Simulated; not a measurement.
## Ca: computed property card

Ca:
```
Ca
1.0
    0.00000     2.66828     2.66828
    2.66828     0.00000     2.66828
    2.66828     2.66828     0.00000
Ca
1
Direct
  0.00000   0.00000   0.00000
```

Space group Fm-3m (No. 225), fcc (Cu type); conventional cell a = 5.337 Å, b = 5.337 Å, c = 5.337 Å, α = 90.00°, β = 90.00°, γ = 90.00°.

Method: DFT-LDA with PAW potentials. Structure relaxed to zero pressure with the same functional. Other levels are named where they apply.

**Cell and energy**

```yaml
volume_per_atom: 37.99 Å³
density: 1.75 g/cm³
```

**Electronic structure**

```yaml
electronic_character: metallic (no gap)
Density of states at the Fermi level: 1.4 states/eV per atom (mean over ±0.08 eV)
```

**Mechanics**

```yaml
Bulk modulus (Birch–Murnaghan fit): 19.1 GPa
Pressure derivative B′: 3.1
Elastic constants (relaxed ions, GPa): C11 = 24.5, C12 = 17.2, C44 = 16.4
mechanical_stability: stable (all eigenvalues of C positive)
hill_bulk_and_shear_moduli: 19.6 and 9.1 GPa
Young's modulus: 23.6 GPa
Poisson's ratio: 0.30
debye_temperature_from_the_elastic_constants: 225 K
```

Measured values beside these (the calculation is for a static lattice, so differences also hold thermal and zero-point effects unless the basis says static lattice):

```tsv
quantity	measured	LDA	basis and source
a (Å)	5.553	5.337	static lattice; 0 K; as given in Gábor I. Csonka, John P. Perdew, Adrienn Ruzsinszky et al., Physical Review B (2009), arXiv:0903.4037
B₀ (GPa)	18.6	19.1	static lattice; 0 K; corrected for temperature and zero-point phonon effects; sources disagree; as given in H. Levämäki, M. P. J. Punkkinen, K. Kokko et al., Physical Review B (2014), arXiv:1402.3671
C44 (GPa)	16.0	16.4	temperature not stated; as given in Travis E. Jones, Mark E. Eberhart, Dennis P. Clougherty, Physical Review Letters (2010), arXiv:1012.0803
```

Symmetry was held in the LDA relaxation. As this level gives no gap, shear constants depend on the k-mesh and smearing (Fermi–Dirac, 0.1 eV here).

Potentials: the later of the program's two PAW sets.
